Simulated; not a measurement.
Lattice thermal conductivity (direction average) of zinc blende ZnS from the phonon Boltzmann equation with three-phonon and isotope scattering, PBEsol; third-order constants from a 54-atom supercell out to 4.9 Å, harmonic mesh 6×6×6, k mesh 6×6×6, scattering mesh 17×17×17. Another polymorph of this substance is known too; which is more stable was not tested here. Dynamical quadrupoles are not included, which affects long acoustic waves in this non-centrosymmetric crystal.

```tsv
T (K)	κ (W/m/K)
200	?
250	63.7
300	54.2
400	42.2
500	34.8
600	29.7
800	23.1
```

Task: Fit a power law y = A x^b to κ (y) against T (x) over the rows shown, predict the withheld row, and say how far to trust it.

Result: With u = ln x and v = ln y, the means are 6.085 and 3.662, Σ(u−ū)(v−v̄) = -0.8231 and Σ(u−ū)² = 0.9453, so the slope is -0.871 and the intercept 8.961. The largest residual of the fit, taken in κ itself and not in its logarithm, is 0.091 W/m/K. At x = 200 it predicts 77.3; the computed value is 78.5, so the extrapolation misses by -1.2 (-1.6 %). The form of the fit is imposed, not derived, and one withheld row is a single test of it.

Computed at 300 K against measurement: lattice thermal conductivity 54 computed, 27 measured W/(m K) (+101 %; Cormac Toher, Corey Oses, Jose J. Plata et al., Physical Review Materials (2017), arXiv:1611.05714).  

The result is for a perfect infinite crystal and omits four-phonon processes.

Whether this phase is the stable one at each condition was not tested.
